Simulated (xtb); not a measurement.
xtb input (GFN1-xTB):

```bash
xtb mol.xyz --gfn 1 --opt tight --chrg 0 --uhf 1
```
mol.xyz:
```
2

S     -0.00000000    -0.00000000    -0.07925565
H      0.00000000     0.00000000     1.26809037
```

Output:

```
-----------------------------------------------------------
     |                   =====================                   |
     |                           x T B                           |
     |                   =====================                   |
     |                         S. Grimme                         |
     |          Mulliken Center for Theoretical Chemistry        |
     |                    University of Bonn                     |
      -----------------------------------------------------------

   xtb is free software: you can redistribute it and/or modify it under
   the terms of the GNU Lesser General Public License as published by
   the Free Software Foundation, either version 3 of the License, or
   (at your option) any later version.

   xtb is distributed in the hope that it will be useful,
   but WITHOUT ANY WARRANTY; without even the implied warranty of
   MERCHANTABILITY or FITNESS FOR A PARTICULAR PURPOSE.  See the
   GNU Lesser General Public License for more details.

   Cite this work as:
   * C. Bannwarth, E. Caldeweyher, S. Ehlert, A. Hansen, P. Pracht,
     J. Seibert, S. Spicher, S. Grimme, WIREs Comput. Mol. Sci., 2020, 11,
     e01493. DOI: 10.1002/wcms.1493

   for GFN2-xTB:
   * C. Bannwarth, S. Ehlert and S. Grimme., J. Chem. Theory Comput., 2019,
     15, 1652-1671. DOI: 10.1021/acs.jctc.8b01176
   for GFN1-xTB:
   * S. Grimme, C. Bannwarth, P. Shushkov, J. Chem. Theory Comput., 2017,
     13, 1989-2009. DOI: 10.1021/acs.jctc.7b00118
   for GFN0-xTB:
   * P. Pracht, E. Caldeweyher, S. Ehlert, S. Grimme, ChemRxiv, 2019, preprint.
     DOI: 10.26434/chemrxiv.8326202.v1
   for GFN-FF:
   * S. Spicher and S. Grimme, Angew. Chem. Int. Ed., 2020, 59, 15665-15673.
     DOI: 10.1002/anie.202004239

   for ALPB and GBSA implicit solvation:
   * S. Ehlert, M. Stahn, S. Spicher, S. Grimme, J. Chem. Theory Comput.,
     2021, 17, 4250-4261. DOI: 10.1021/acs.jctc.1c00471

   for ddCOSMO and CPCM-X implicit solvation:
   * M. Stahn, S. Ehlert, S. Grimme, J. Phys. Chem. A,
     2023, XX, XXXX-XXXX. DOI: 10.1021/acs.jpca.3c04382

   for DFT-D4:
   * E. Caldeweyher, C. Bannwarth and S. Grimme, J. Chem. Phys., 2017,
     147, 034112. DOI: 10.1063/1.4993215
   * E. Caldeweyher, S. Ehlert, A. Hansen, H. Neugebauer, S. Spicher,
     C. Bannwarth and S. Grimme, J. Chem. Phys., 2019, 150, 154122.
     DOI: 10.1063/1.5090222
   * E. Caldeweyher, J.-M. Mewes, S. Ehlert and S. Grimme, Phys. Chem. Chem. Phys.
     2020, 22, 8499-8512. DOI: 10.1039/D0CP00502A

   for sTDA-xTB:
   * S. Grimme and C. Bannwarth, J. Chem. Phys., 2016, 145, 054103.
     DOI: 10.1063/1.4959605

   in the mass-spec context:
   * V. Asgeirsson, C. Bauer and S. Grimme, Chem. Sci., 2017, 8, 4879.
[...]
         5                         -0.1472018              -4.0056 (LUMO)
         6                         -0.0829794              -2.2580
         7                         -0.0320315              -0.8716
         8                         -0.0320315              -0.8716
         9                         -0.0320315              -0.8716
       ...                                ...                  ...
        11                          0.4224715              11.4960
      -------------------------------------------------------------
                  HL-Gap            0.2712910 Eh            7.3822 eV
             Fermi-level           -0.3506700 Eh           -9.5422 eV

 SCC (total)                   0 d,  0 h,  0 min,  0.001 sec
 SCC setup                      ...        0 min,  0.000 sec (  4.635%)
 Dispersion                     ...        0 min,  0.000 sec (  0.982%)
 classical contributions        ...        0 min,  0.000 sec (  0.308%)
 integral evaluation            ...        0 min,  0.000 sec ( 37.652%)
 iterations                     ...        0 min,  0.000 sec ( 26.471%)
 molecular gradient             ...        0 min,  0.000 sec ( 20.840%)
 printout                       ...        0 min,  0.000 sec (  8.385%)

         :::::::::::::::::::::::::::::::::::::::::::::::::::::
         ::                     SUMMARY                     ::
         :::::::::::::::::::::::::::::::::::::::::::::::::::::
         :: total energy              -4.152980408753 Eh    ::
         :: gradient norm              0.000134480159 Eh/a0 ::
         :: HOMO-LUMO gap              7.382202509510 eV    ::
         ::.................................................::
         :: SCC energy                -4.163138874139 Eh    ::
         :: -> electrostatic           0.003275385980 Eh    ::
         :: repulsion energy           0.010291909271 Eh    ::
         :: dispersion energy         -0.000133443886 Eh    ::
         :: halogen bond corr.         0.000000000000 Eh    ::
         :: add. restraining           0.000000000000 Eh    ::
         :: total charge              -0.000000000000 e     ::
         :::::::::::::::::::::::::::::::::::::::::::::::::::::

           -------------------------------------------------
          |                Property Printout                |
           -------------------------------------------------

    * Orbital Energies and Occupations

         #    Occupation            Energy/Eh            Energy/eV
      -------------------------------------------------------------
         1        2.0000           -0.8546710             -23.2568
         2        2.0000           -0.5264850             -14.3264
         3        1.5000           -0.4184927             -11.3878
         4        1.5000           -0.4184927             -11.3878 (HOMO)
         5                         -0.1472018              -4.0056 (LUMO)
         6                         -0.0829794              -2.2580
         7                         -0.0320315              -0.8716
         8                         -0.0320315              -0.8716
         9                         -0.0320315              -0.8716
        10                         -0.0320315              -0.8716
        11                          0.4224715              11.4960
      -------------------------------------------------------------
                  HL-Gap            0.2712910 Eh            7.3822 eV
             Fermi-level           -0.3506700 Eh           -9.5422 eV

  Mulliken/CM5 charges         n(s)   n(p)   n(d)
     1S    -0.13898 -0.20609   1.949  4.193 -0.004
     2H     0.13898  0.20609   0.861  0.000  0.000

Wiberg/Mayer (AO) data.
largest (>0.10) Wiberg bond orders for each atom

 ---------------------------------------------------------------------------
     #   Z sym  total        # sym  WBO       # sym  WBO       # sym  WBO
 ---------------------------------------------------------------------------
     1  16 S    0.988 --     2 H    0.988
     2   1 H    0.988 --     1 S    0.988
 ---------------------------------------------------------------------------

Topologies differ in total number of bonds
Writing topology from bond orders to xtbtopo.mol

 dipole moment from electron density (au)
     X       Y       Z
  -0.0000   0.0000   0.4819  total (Debye):    1.225

           -------------------------------------------------
          |                Geometry Summary                 |
           -------------------------------------------------

      molecular mass/u    :       33.0727282
   center of mass at/Å    :        0.0000000       0.0000000      -0.0294072
  moments of inertia/u·Å² :        0.0000000E+00   0.1725058E+01   0.1725058E+01
rotational constants/cm⁻¹ :             Infinity   0.9772213E+01   0.9772213E+01

 * 1 selected distances

     #   Z          #   Z                                           value/Å
     0   0          0   0                                         0.0000000 (max)

 * 0 distinct bonds (by element types)

   Z      Z             #   av. dist./Å        max./Å        min./Å

optimized geometry written to: xtbopt.xyz

           -------------------------------------------------
          | TOTAL ENERGY               -4.152980408753 Eh   |
          | GRADIENT NORM               0.000134480159 Eh/α |
          | HOMO-LUMO GAP               7.382202509510 eV   |
           -------------------------------------------------

------------------------------------------------------------------------
Note: The following floating-point exceptions are signalling: IEEE_DIVIDE_BY_ZERO IEEE_DENORMAL
normal termination of xtb
------------------------------------------------------------------------
 total:
 SCF:
 ANC optimizer:
```
